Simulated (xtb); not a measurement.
xtb input (GFN2-xTB):

```bash
xtb mol.xyz --gfn 2 --sp --chrg 1 --uhf 1
```
mol.xyz:
```
6

C      0.00319266     0.00643257     0.66040383
C     -0.00319266    -0.00643257    -0.66040383
F      0.02490825     1.11427502     1.37583632
F     -0.01150102    -1.08726216     1.39745609
F      0.01150102     1.08726216    -1.39745609
F     -0.02490825    -1.11427502    -1.37583632
```

Output:

```
-----------------------------------------------------------
     |                   =====================                   |
     |                           x T B                           |
     |                   =====================                   |
     |                         S. Grimme                         |
     |          Mulliken Center for Theoretical Chemistry        |
     |                    University of Bonn                     |
      -----------------------------------------------------------

   xtb is free software: you can redistribute it and/or modify it under
   the terms of the GNU Lesser General Public License as published by
   the Free Software Foundation, either version 3 of the License, or
   (at your option) any later version.

   xtb is distributed in the hope that it will be useful,
   but WITHOUT ANY WARRANTY; without even the implied warranty of
   MERCHANTABILITY or FITNESS FOR A PARTICULAR PURPOSE.  See the
   GNU Lesser General Public License for more details.

   Cite this work as:
   * C. Bannwarth, E. Caldeweyher, S. Ehlert, A. Hansen, P. Pracht,
     J. Seibert, S. Spicher, S. Grimme, WIREs Comput. Mol. Sci., 2020, 11,
     e01493. DOI: 10.1002/wcms.1493

   for GFN2-xTB:
   * C. Bannwarth, S. Ehlert and S. Grimme., J. Chem. Theory Comput., 2019,
     15, 1652-1671. DOI: 10.1021/acs.jctc.8b01176
   for GFN1-xTB:
   * S. Grimme, C. Bannwarth, P. Shushkov, J. Chem. Theory Comput., 2017,
     13, 1989-2009. DOI: 10.1021/acs.jctc.7b00118
   for GFN0-xTB:
   * P. Pracht, E. Caldeweyher, S. Ehlert, S. Grimme, ChemRxiv, 2019, preprint.
     DOI: 10.26434/chemrxiv.8326202.v1
   for GFN-FF:
   * S. Spicher and S. Grimme, Angew. Chem. Int. Ed., 2020, 59, 15665-15673.
     DOI: 10.1002/anie.202004239

   for ALPB and GBSA implicit solvation:
   * S. Ehlert, M. Stahn, S. Spicher, S. Grimme, J. Chem. Theory Comput.,
     2021, 17, 4250-4261. DOI: 10.1021/acs.jctc.1c00471

   for ddCOSMO and CPCM-X implicit solvation:
   * M. Stahn, S. Ehlert, S. Grimme, J. Phys. Chem. A,
     2023, XX, XXXX-XXXX. DOI: 10.1021/acs.jpca.3c04382

   for DFT-D4:
   * E. Caldeweyher, C. Bannwarth and S. Grimme, J. Chem. Phys., 2017,
     147, 034112. DOI: 10.1063/1.4993215
   * E. Caldeweyher, S. Ehlert, A. Hansen, H. Neugebauer, S. Spicher,
     C. Bannwarth and S. Grimme, J. Chem. Phys., 2019, 150, 154122.
     DOI: 10.1063/1.5090222
   * E. Caldeweyher, J.-M. Mewes, S. Ehlert and S. Grimme, Phys. Chem. Chem. Phys.
     2020, 22, 8499-8512. DOI: 10.1039/D0CP00502A

   for sTDA-xTB:
   * S. Grimme and C. Bannwarth, J. Chem. Phys., 2016, 145, 054103.
     DOI: 10.1063/1.4959605

   in the mass-spec context:
   * V. Asgeirsson, C. Bauer and S. Grimme, Chem. Sci., 2017, 8, 4879.
[...]
                  HL-Gap            0.1760472 Eh            4.7905 eV
             Fermi-level           -0.7308949 Eh          -19.8887 eV

 SCC (total)                   0 d,  0 h,  0 min,  0.006 sec
 SCC setup                      ...        0 min,  0.000 sec (  2.441%)
 Dispersion                     ...        0 min,  0.000 sec (  1.164%)
 classical contributions        ...        0 min,  0.000 sec (  0.453%)
 integral evaluation            ...        0 min,  0.001 sec ( 16.553%)
 iterations                     ...        0 min,  0.003 sec ( 46.741%)
 molecular gradient             ...        0 min,  0.002 sec ( 28.069%)
 printout                       ...        0 min,  0.000 sec (  4.209%)

         :::::::::::::::::::::::::::::::::::::::::::::::::::::
         ::                     SUMMARY                     ::
         :::::::::::::::::::::::::::::::::::::::::::::::::::::
         :: total energy             -22.545006449923 Eh    ::
         :: gradient norm              0.181475208745 Eh/a0 ::
         :: HOMO-LUMO gap              4.790487731620 eV    ::
         ::.................................................::
         :: SCC energy               -22.648391429850 Eh    ::
         :: -> isotropic ES            0.191141119594 Eh    ::
         :: -> anisotropic ES          0.013700506372 Eh    ::
         :: -> anisotropic XC         -0.016860819027 Eh    ::
         :: -> dispersion             -0.002082714097 Eh    ::
         :: repulsion energy           0.103384979926 Eh    ::
         :: add. restraining           0.000000000000 Eh    ::
         :: total charge               1.000000000000 e     ::
         :::::::::::::::::::::::::::::::::::::::::::::::::::::

           -------------------------------------------------
          |                Property Printout                |
           -------------------------------------------------

    * Orbital Energies and Occupations

         #    Occupation            Energy/Eh            Energy/eV
      -------------------------------------------------------------
         1        2.0000           -1.1910282             -32.4095
       ...           ...                  ...                  ...
         6        2.0000           -0.9563295             -26.0230
         7        2.0000           -0.9495495             -25.8386
         8        2.0000           -0.9354667             -25.4553
         9        2.0000           -0.9343504             -25.4250
        10        2.0000           -0.9068114             -24.6756
        11        2.0000           -0.8935842             -24.3157
        12        2.0000           -0.8609837             -23.4286
        13        2.0000           -0.8494976             -23.1160
        14        2.0000           -0.8490569             -23.1040
        15        2.0000           -0.8435501             -22.9542
        16        2.0000           -0.8424591             -22.9245
        17        2.0000           -0.8287960             -22.5527
        18        1.0000           -0.7569436             -20.5975 (HOMO)
        19                         -0.5808964             -15.8070 (LUMO)
        20                         -0.3343977              -9.0994
Note: The following floating-point exceptions are signalling: IEEE_DENORMAL
normal termination of xtb
        21                         -0.3149666              -8.5707
        22                         -0.1794673              -4.8836
        23                          0.0366286               0.9967
        24                          0.2421070               6.5881
      -------------------------------------------------------------
                  HL-Gap            0.1760472 Eh            4.7905 eV
             Fermi-level           -0.7308949 Eh          -19.8887 eV

     #   Z          covCN         q      C6AA      α(0)
     1   6 C        2.555     0.387    20.514     7.403
     2   6 C        2.555     0.387    20.514     7.403
     3   9 F        0.788     0.057     8.896     3.523
     4   9 F        0.788     0.057     8.896     3.523
     5   9 F        0.788     0.057     8.896     3.523
     6   9 F        0.788     0.057     8.896     3.523

 Mol. C6AA /au·bohr⁶  :        432.424833
 Mol. C8AA /au·bohr⁸  :       9436.674867
 Mol. α(0) /au        :         28.899303

Wiberg/Mayer (AO) data.
largest (>0.10) Wiberg bond orders for each atom

 ---------------------------------------------------------------------------
     #   Z sym  total        # sym  WBO       # sym  WBO       # sym  WBO
 ---------------------------------------------------------------------------
     1   6 C    3.862 --     2 C    1.368     4 F    1.190     3 F    1.190
     2   6 C    3.862 --     1 C    1.368     5 F    1.190     6 F    1.190
     3   9 F    1.449 --     1 C    1.190     4 F    0.136
     4   9 F    1.449 --     1 C    1.190     3 F    0.136
     5   9 F    1.449 --     2 C    1.190     6 F    0.136
     6   9 F    1.449 --     2 C    1.190     5 F    0.136
 ---------------------------------------------------------------------------

Topologies differ in total number of bonds
Writing topology from bond orders to xtbtopo.mol

molecular dipole:
                 x           y           z       tot (Debye)
 q only:        0.000       0.000       0.000
   full:        0.000       0.000      -0.000       0.000
molecular quadrupole (traceless):
                xx          xy          yy          xz          yz          zz
 q only:       -1.871       0.025      -0.400       0.020       0.026       2.270
  q+dip:        0.671      -0.055      -2.680       0.007       0.046       2.009
   full:        1.554      -0.069      -2.629      -0.002       0.036       1.074

           -------------------------------------------------
          | TOTAL ENERGY              -22.545006449923 Eh   |
          | GRADIENT NORM               0.181475208745 Eh/α |
          | HOMO-LUMO GAP               4.790487731620 eV   |
           -------------------------------------------------

------------------------------------------------------------------------
------------------------------------------------------------------------
 total:
 SCF:
```
